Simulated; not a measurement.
# BeBH (singlet): PBE0, B3LYP, BHLYP over a scan of the distance B1–Be2, cc-pVDZ

How well do these functionals follow the top wave-function level for BeBH (singlet) over a scan of the distance B1–Be2?

The runs use an electronic-structure code, Gaussian basis; cc-pVDZ, all electrons in the functionals.

To be run: PBE0, B3LYP, BHLYP, at 1.659 Å; 1.866 Å; 2.042 Å; 2.263 Å; 2.441 Å; 2.807 Å; 3.329 Å; 3.847 Å; 4.569 Å; 5.507 Å; 6.960 Å.

52 further runs of the same task are left out: 33 for a known fault of the program, 13 that didn't finish, 6 set aside as unsound or not needed. Runs told in other sessions of the task aren't counted.

**1. The geometry**

The geometry derives from a PBE0/def2-TZVP stationary point (not a proven minimum). One bond is set to the value named and the two fragments are kept rigid.

3 atoms, charge 0, spin multiplicity 1.

Atoms are counted from 1 here; the program's logs count them from 0.

Bond lengths: B1–Be2 2.042 Å, Be2–H3 1.345 Å. Angles: B1–Be2–H3 180.0°.

No dispersion term is added. B3LYP takes the VWN-RPA correlation.

The geometry shown and the zero of energy belong to the point 2.042 Å. The yardstick, FCI, and other wave-function levels (R restricted, U unrestricted, valence and pair active spaces) come from earlier runs.

**2. PBE0, 1.659 Å**

File in.yaml:

```yaml
crystal:
  periodic: [false, false, false]
  atoms:
    - {symbol: B, position_ang: [0.000000, 0.000000, -1.554226]}
    - {symbol: Be, position_ang: [0.000000, 0.000000, 0.104774]}
    - {symbol: H, position_ang: [0.000000, 0.000000, 1.449453]}
basis:
  gaussian: {orbitals: cc-pVDZ}
magnetization: {spin_polarized: true, initial_magnetization: 0}
hamiltonian: {xc: {name: PBE0}}
output: {forces: true, orbitals: {seedname: orbitals}}
```

Started as:

```sh
$ dft run in.yaml --threads 1 --pin off --events-out ev --progress --plain --max-ram 2393MiB
```

Standard output, shortened:

```text
Functional definition: PBE0
  name "PBE0"
  cite "Adamo & Barone, J. Chem. Phys. 110, 6158 (1999) doi:10.1063/1.478522"
  cite "Perdew, Burke & Ernzerhof, Phys. Rev. Lett. 77, 3865 (1996) doi:10.1103/PhysRevLett.77.3865"
  parent pbe
[...]
305 factors; integrals over basis functions are off by at most 1.2e-3 eV
[...]
mean field -1086.06789910 eV, -39.9122591287 hartree, gradient 3.6e-6 eV, S^2 0.961421; 8 other end points of the search recorded, 0 dependent functions left out
[...]
reference -1086.06792405 eV, -39.9122600456 hartree; 5, 5 occupied and 28, 28 virtual orbitals, 305 factors
Total energy: -1086.06792405 eV, -39.9122600456 hartree
Atom 0 at     0.000000     0.000000    -1.554226 Å, force     0.000001     0.000000    -4.050180 eV/Å
Atom 1 at     0.000000     0.000000     0.104774 Å, force    -0.000001    -0.000001     4.080673 eV/Å
Atom 2 at     0.000000     0.000000     1.449453 Å, force     0.000001     0.000000    -0.030492 eV/Å
Dipole moment:    -0.000000    -0.000000     0.019246 e Å
```

Run time: 2.2 s. Hardware: 1 thread of Intel Xeon at 2.60GHz, shared host.

From the report: ⟨S²⟩ of the determinant 0.961 (pure singlet: 0.00). The determinant of PBE0 (⟨S²⟩ 0.96) is far from a pure spin state, so its energy mixes those of several spin states; that is harmless only where they are near-degenerate.

**3. PBE0, 1.866 Å**

File in.yaml:

```yaml
crystal:
  periodic: [false, false, false]
  atoms:
    - {symbol: B, position_ang: [0.000000, 0.000000, 1.692226]}
    - {symbol: Be, position_ang: [0.000000, 0.000000, -0.173774]}
    - {symbol: H, position_ang: [0.000000, 0.000000, -1.518453]}
basis:
  gaussian: {orbitals: cc-pVDZ}
magnetization: {spin_polarized: true, initial_magnetization: 0}
hamiltonian: {xc: {name: PBE0}}
output: {orbitals: {seedname: orbitals}}
```

Launched as before.

Standard output, shortened:

```text
Functional definition: PBE0
  name "PBE0"
  cite "Adamo & Barone, J. Chem. Phys. 110, 6158 (1999) doi:10.1063/1.478522"
  cite "Perdew, Burke & Ernzerhof, Phys. Rev. Lett. 77, 3865 (1996) doi:10.1103/PhysRevLett.77.3865"
  parent pbe
[...]
350 factors; their error is unknown
[...]
mean field -1086.50496714 eV, -39.9283210830 hartree, gradient 1.3e-5 eV, S^2 0.865029; 6 other end points of the search recorded, 0 dependent functions left out
reference -1086.50499250 eV, -39.9283220149 hartree; 5, 5 occupied and 28, 28 virtual orbitals, 350 factors
Total energy: -1086.50499250 eV, -39.9283220149 hartree
```

It took 1.3 s on 1 thread of Intel Xeon at 2.60GHz, shared host.

From the report: ⟨S²⟩ of the determinant 0.865 (pure singlet: 0.00). The determinant of PBE0 (⟨S²⟩ 0.87) is far from a pure spin state, so its energy mixes those of several spin states; that is harmless only where they are near-degenerate.

**4. PBE0, 2.042 Å**

File in.yaml:

```yaml
crystal:
  periodic: [false, false, false]
  atoms:
    - {symbol: B, position_ang: [0.000000, 0.000000, 1.809825]}
    - {symbol: Be, position_ang: [0.000000, 0.000000, -0.232573]}
    - {symbol: H, position_ang: [0.000000, 0.000000, -1.577252]}
basis:
  gaussian: {orbitals: cc-pVDZ}
magnetization: {spin_polarized: true, initial_magnetization: 0}
hamiltonian: {xc: {name: PBE0}}
output: {orbitals: {seedname: orbitals}}
```

The command is unchanged.

Standard output, shortened:

```text
Functional definition: PBE0
  name "PBE0"
  cite "Adamo & Barone, J. Chem. Phys. 110, 6158 (1999) doi:10.1063/1.478522"
  cite "Perdew, Burke & Ernzerhof, Phys. Rev. Lett. 77, 3865 (1996) doi:10.1103/PhysRevLett.77.3865"
  parent pbe
[...]
350 factors; their error is unknown
[...]
mean field -1086.47663252 eV, -39.9272798048 hartree, gradient 2.4e-5 eV, S^2 0.763084; 7 other end points of the search recorded, 0 dependent functions left out
reference -1086.47665817 eV, -39.9272807476 hartree; 5, 5 occupied and 28, 28 virtual orbitals, 350 factors
Total energy: -1086.47665817 eV, -39.9272807476 hartree
```

It took 1.2 s on 1 thread of Intel Xeon at 2.60GHz, shared host.

From the report: ⟨S²⟩ of the determinant 0.763 (pure singlet: 0.00). The determinant of PBE0 (⟨S²⟩ 0.76) is far from a pure spin state, so its energy mixes those of several spin states; that is harmless only where they are near-degenerate.

**5. PBE0, 2.263 Å**

File in.yaml:

```yaml
crystal:
  periodic: [false, false, false]
  atoms:
    - {symbol: B, position_ang: [0.000000, 0.000000, 1.956893]}
    - {symbol: Be, position_ang: [0.000000, 0.000000, -0.306107]}
    - {symbol: H, position_ang: [0.000000, 0.000000, -1.650786]}
basis:
  gaussian: {orbitals: cc-pVDZ}
magnetization: {spin_polarized: true, initial_magnetization: 0}
hamiltonian: {xc: {name: PBE0}}
output: {orbitals: {seedname: orbitals}}
```

Same command.

Standard output, shortened:

```text
Functional definition: PBE0
  name "PBE0"
  cite "Adamo & Barone, J. Chem. Phys. 110, 6158 (1999) doi:10.1063/1.478522"
  cite "Perdew, Burke & Ernzerhof, Phys. Rev. Lett. 77, 3865 (1996) doi:10.1103/PhysRevLett.77.3865"
  parent pbe
[...]
350 factors; their error is unknown
[...]
mean field -1086.21129823 eV, -39.9175289494 hartree, gradient 3.5e-5 eV, S^2 0.623915; 7 other end points of the search recorded, 0 dependent functions left out
reference -1086.21132443 eV, -39.9175299124 hartree; 5, 5 occupied and 28, 28 virtual orbitals, 350 factors
Total energy: -1086.21132443 eV, -39.9175299124 hartree
```

Wall time 1.3 s (1 thread of Intel Xeon at 2.60GHz, shared host).

From the report: ⟨S²⟩ of the determinant 0.624 (pure singlet: 0.00). The determinant of PBE0 (⟨S²⟩ 0.62) is far from a pure spin state, so its energy mixes those of several spin states; that is harmless only where they are near-degenerate.

From 2.042 Å: +25.6 kJ/mol.

The fields below are evaluated on a grid from the run's orbitals.

Frontier orbitals at PBE0/cc-pVDZ (alpha spin), with the share of their density that lies nearest to each atom:

```
orbital  energy (eV)                    lies on
 HOMO-1        -9.41  H3 76 %; Be2 17 %; B1 7 %
   HOMO        -5.80          B1 68 %; Be2 27 %
   LUMO        -2.58          B1 69 %; Be2 27 %
```

ELF in a plane through or near 3 of the atoms.

Ten even steps from '0' (0.00) to '9' (1.00):
```
0000000000000000000000000000
0000000000000000000000000000
0000000011000012100112210000
0000001355310134311245653100
0000003677521135422457764200
0000028999851257654678987500
0000159999971269876789999720
0000289999970059998689999840
0000499999951228996129999951
0000599999959827993828999961
0000699999959837993827999961
0000499999952328996019999951
0000289999970059997579999840
0000159999971268876789999720
0000028999851257654678987500
0000003677521135422457764200
0000001355310134311245543100
0000000011000012100112210000
0000000000000000000000000000
0000000000000000000000000000
```
The map spans 9.1 Å across and 5.2 Å up, centred on the molecule. Atoms in the plane (x, y in Å): B1 (2.0, 0.0), Be2 (-0.3, 0.0), H3 (-1.7, 0.0).

On the surface of density 0.002 e/bohr³ the electrostatic potential runs from -1.17 V near B1 to 2.08 V near Be2.

The spin density lies nearest to B1 73 % (both signs); Be2 25 % (both signs).

**6. PBE0, 2.441 Å**

File in.yaml:

```yaml
crystal:
  periodic: [false, false, false]
  atoms:
    - {symbol: B, position_ang: [0.000000, 0.000000, 2.075560]}
    - {symbol: Be, position_ang: [0.000000, 0.000000, -0.365440]}
    - {symbol: H, position_ang: [0.000000, 0.000000, -1.710119]}
basis:
  gaussian: {orbitals: cc-pVDZ}
magnetization: {spin_polarized: true, initial_magnetization: 0}
hamiltonian: {xc: {name: PBE0}}
output: {orbitals: {seedname: orbitals}}
```

Launched as before.

Standard output, shortened:

```text
Functional definition: PBE0
  name "PBE0"
  cite "Adamo & Barone, J. Chem. Phys. 110, 6158 (1999) doi:10.1063/1.478522"
  cite "Perdew, Burke & Ernzerhof, Phys. Rev. Lett. 77, 3865 (1996) doi:10.1103/PhysRevLett.77.3865"
  parent pbe
[...]
350 factors; their error is unknown
[...]
mean field -1085.92062141 eV, -39.9068467735 hartree, gradient 2.3e-5 eV, S^2 0.516447; 6 other end points of the search recorded, 0 dependent functions left out
reference -1085.92064779 eV, -39.9068477429 hartree; 5, 5 occupied and 28, 28 virtual orbitals, 350 factors
Total energy: -1085.92064779 eV, -39.9068477429 hartree
```

It took 1.3 s on 1 thread of Intel Xeon at 2.60GHz, shared host.

From the report: ⟨S²⟩ of the determinant 0.516 (pure singlet: 0.00). The determinant of PBE0 (⟨S²⟩ 0.52) is far from a pure spin state, so its energy mixes those of several spin states; that is harmless only where they are near-degenerate.

From 2.042 Å: +53.6 kJ/mol.

Orbitals, density, ELF and potential are computed afterwards from the orbital file.

Frontier orbitals at PBE0/cc-pVDZ (alpha spin), with the share of their density that lies nearest to each atom:

| orbital | energy (eV) | lies on |
| --- | --- | --- |
| HOMO-1 | -9.45 | H3 76 %; Be2 18 %; B1 6 % |
| HOMO | -5.69 | B1 66 %; Be2 29 % |
| LUMO | -2.47 | B1 75 %; Be2 22 % |

ELF in a plane through or near 3 of the atoms.

Ten even steps from '0' (0.00) to '9' (1.00):
```
0000000000000000000000000000
0000000000000000000000000000
0000000011000012100012210000
0000001455210135311235542000
0000002677421246422347764200
0000037999742368754578987500
0000079999962379876689999720
0000199999961069997679999930
0000399999931129995118999951
0000499999938719993787999951
0000499999938729993797999951
0000399999931229995108999951
0000299999961169997569999830
0000069999962379876689999720
0000037999742368754578987500
0000002677421246422347764200
0000001455210135311235542100
0000000011000012100012210000
0000000000000000000000000000
0000000000000000000000000000
```
The map spans 9.4 Å across and 5.2 Å up, centred on the molecule. Atoms in the plane (x, y in Å): B1 (2.1, 0.0), Be2 (-0.4, 0.0), H3 (-1.7, 0.0).

log10 of the density (e/Å³) in the same plane.

Values, 10 rows by 14 columns:
```
-4.0 -4.0 -4.0 -3.8 -3.4 -3.2 -3.1 -2.9 -2.9 -2.9 -3.0 -3.1 -3.5 -4.0
-4.0 -4.0 -3.7 -3.1 -2.6 -2.4 -2.3 -2.2 -2.2 -2.2 -2.1 -2.3 -2.7 -3.4
-4.0 -4.0 -3.3 -2.5 -2.0 -1.8 -1.8 -1.7 -1.6 -1.6 -1.5 -1.7 -2.2 -2.9
-4.0 -3.6 -2.8 -1.8 -1.1 -0.9 -1.1 -1.1 -1.0 -0.8 -0.7 -1.0 -1.7 -2.5
-4.0 -3.4 -2.5 -1.3 -0.3 -0.3  0.0 -0.5 -0.5 -0.3  0.2 -0.5 -1.3 -2.3
-4.0 -3.3 -2.5 -1.2  0.0 -0.1  0.8 -0.2 -0.5 -0.1  1.2 -0.4 -1.3 -2.2
-4.0 -3.5 -2.6 -1.5 -0.7 -0.6 -0.8 -0.8 -0.7 -0.5 -0.4 -0.7 -1.5 -2.4
-4.0 -3.8 -3.0 -2.2 -1.5 -1.3 -1.4 -1.3 -1.3 -1.2 -1.1 -1.3 -1.9 -2.7
-4.0 -4.0 -3.4 -2.7 -2.2 -2.0 -1.9 -1.8 -1.8 -1.8 -1.7 -1.9 -2.4 -3.1
-4.0 -4.0 -4.0 -3.4 -3.0 -2.8 -2.7 -2.6 -2.5 -2.6 -2.6 -2.7 -3.1 -3.8
```
The map spans 9.4 Å across and 5.2 Å up, centred on the molecule. Atoms in the plane (x, y in Å): B1 (2.1, 0.0), Be2 (-0.4, 0.0), H3 (-1.7, 0.0).

On the surface of density 0.002 e/bohr³ the electrostatic potential runs from -1.06 V near B1 to 1.98 V near Be2.

The spin density lies nearest to B1 75 % (both signs); Be2 23 % (both signs).

**7. PBE0, 2.807 Å**

File in.yaml:

```yaml
crystal:
  periodic: [false, false, false]
  atoms:
    - {symbol: B, position_ang: [0.000000, 0.000000, 2.319560]}
    - {symbol: Be, position_ang: [0.000000, 0.000000, -0.487440]}
    - {symbol: H, position_ang: [0.000000, 0.000000, -1.832119]}
basis:
  gaussian: {orbitals: cc-pVDZ}
magnetization: {spin_polarized: true, initial_magnetization: 0}
hamiltonian: {xc: {name: PBE0}}
output: {forces: true, orbitals: {seedname: orbitals}}
```

Same command.

Standard output:

```text
Functional definition: PBE0
  name "PBE0"
  cite "Adamo & Barone, J. Chem. Phys. 110, 6158 (1999) doi:10.1063/1.478522"
  cite "Perdew, Burke & Ernzerhof, Phys. Rev. Lett. 77, 3865 (1996) doi:10.1103/PhysRevLett.77.3865"
  parent pbe
  parameter a = 0.25
  parameter kappa = 0.804
  parameter beta = 0.06672455060314922
  exchange = (1 - a)*pbe_x(kappa = kappa, mu = beta*pi^2/3) + a*exact_x
  correlation = pbe_c(beta = beta)
307 factors; integrals over basis functions are off by at most 9.8e-4 eV
mean field evaluation 1: about -1084.8347 eV, gradient 5.7e0 eV
mean field evaluation 2: about -1084.9723 eV, gradient 4.3e0 eV
mean field evaluation 4: about -1085.2272 eV, gradient 2.6e-1 eV
mean field evaluation 8: about -1085.2337 eV, gradient 1.5e-2 eV
mean field evaluation 16: about -1085.2643 eV, gradient 3.7e-1 eV
mean field evaluation 32: about -1084.8347 eV, gradient 5.7e0 eV
mean field -1085.28045542 eV, -39.8833211070 hartree, gradient 1.1e-5 eV, S^2 0.359659; 7 other end points of the search recorded, 0 dependent functions left out
the calculation of the forces begins
reference -1085.28048199 eV, -39.8833220838 hartree; 5, 5 occupied and 28, 28 virtual orbitals, 307 factors
Total energy: -1085.28048199 eV, -39.8833220838 hartree
Atom 0 at     0.000000     0.000000     2.319560 Å, force     0.000000    -0.000000    -1.724577 eV/Å
Atom 1 at     0.000000     0.000000    -0.487440 Å, force     0.000000     0.000000     1.879323 eV/Å
Atom 2 at     0.000000     0.000000    -1.832119 Å, force    -0.000000    -0.000000    -0.154746 eV/Å
Dipole moment:     0.000000     0.000001    -0.077222 e Å
```

Run time: 1.4 s. Hardware: 1 thread of Intel Xeon at 2.60GHz, shared host.

From the report: ⟨S²⟩ of the determinant 0.360 (pure singlet: 0.00).

From 2.042 Å: +115.4 kJ/mol.

**8. PBE0, 3.329 Å**

File in.yaml:

```yaml
crystal:
  periodic: [false, false, false]
  atoms:
    - {symbol: B, position_ang: [0.000000, 0.000000, 2.667560]}
    - {symbol: Be, position_ang: [0.000000, 0.000000, -0.661440]}
    - {symbol: H, position_ang: [0.000000, 0.000000, -2.006119]}
basis:
  gaussian: {orbitals: cc-pVDZ}
magnetization: {spin_polarized: true, initial_magnetization: 0}
hamiltonian: {xc: {name: PBE0}}
output: {forces: true, orbitals: {seedname: orbitals}}
```

The command is unchanged.

Standard output, shortened:

```text
Functional definition: PBE0
  name "PBE0"
  cite "Adamo & Barone, J. Chem. Phys. 110, 6158 (1999) doi:10.1063/1.478522"
  cite "Perdew, Burke & Ernzerhof, Phys. Rev. Lett. 77, 3865 (1996) doi:10.1103/PhysRevLett.77.3865"
  parent pbe
[...]
307 factors; integrals over basis functions are off by at most 8.5e-4 eV
[...]
mean field -1084.49667539 eV, -39.8545177222 hartree, gradient 3.9e-6 eV, S^2 0.497069; 9 other end points of the search recorded, 0 dependent functions left out
[...]
WARN: the results are in doubt because the forces break the atoms' symmetry
Total energy: -1084.49670268 eV, -39.8545187251 hartree
Atom 0 at     0.000000     0.000000     2.667560 Å, force     0.011606    -0.011850    -0.978886 eV/Å
Atom 1 at     0.000000     0.000000    -0.661440 Å, force    -0.040341     0.041189     1.201732 eV/Å
Atom 2 at     0.000000     0.000000    -2.006119 Å, force     0.028734    -0.029338    -0.222846 eV/Å
Dipole moment:     0.013057    -0.013332     0.034544 e Å
In doubt: the forces break the atoms' symmetry
```

It took 2.5 s on 1 thread of Intel Xeon at 2.60GHz, shared host.

From the report: ⟨S²⟩ of the determinant 0.497 (pure singlet: 0.00). Mind the lines of doubt at the end of the log.

From 2.042 Å: +191.0 kJ/mol.

The fields below are evaluated on a grid from the run's orbitals.

Frontier orbitals at PBE0/cc-pVDZ (alpha spin), with the share of their density that lies nearest to each atom:

```
orbital  energy (eV)            lies on
 HOMO-1        -9.34  H3 78 %; Be2 21 %
   HOMO        -5.29  B1 80 %; Be2 18 %
   LUMO        -2.46  B1 88 %; Be2 10 %
```

ELF in a plane through or near 3 of the atoms.

Values, 10 rows by 14 columns:
```
0.00 0.00 0.00 0.00 0.00 0.00 0.01 0.04 0.01 0.00 0.00 0.00 0.00 0.00
0.00 0.00 0.00 0.01 0.07 0.05 0.11 0.51 0.16 0.02 0.04 0.24 0.13 0.00
0.00 0.00 0.00 0.25 0.68 0.26 0.22 0.84 0.38 0.12 0.23 0.79 0.68 0.08
0.00 0.00 0.06 0.95 1.00 0.83 0.21 0.97 0.64 0.62 0.66 0.98 0.98 0.49
0.00 0.00 0.33 1.00 1.00 0.85 0.27 0.95 0.79 0.96 0.10 0.99 1.00 0.78
0.00 0.00 0.42 1.00 1.00 0.80 0.98 0.90 0.81 0.99 0.48 0.92 0.99 0.79
0.00 0.00 0.18 0.99 1.00 0.91 0.04 0.98 0.73 0.95 0.67 0.95 0.97 0.54
0.00 0.00 0.01 0.72 0.97 0.61 0.24 0.90 0.51 0.64 0.61 0.69 0.66 0.11
0.00 0.00 0.00 0.11 0.49 0.18 0.14 0.67 0.28 0.23 0.22 0.23 0.16 0.01
0.00 0.00 0.00 0.00 0.01 0.01 0.03 0.14 0.05 0.02 0.01 0.01 0.00 0.00
```
The map spans 10.5 Å across and 5.2 Å up, centred on the molecule. Atoms in the plane (x, y in Å): B1 (2.7, 0.0), Be2 (-0.7, 0.0), H3 (-2.0, 0.0).

On the surface of density 0.002 e/bohr³ the electrostatic potential runs from -0.64 V near B1 to 1.64 V near Be2.

The spin density lies nearest to B1 56 %; Be2 39 % (beta excess).

(Continued in part 2 of 3.)
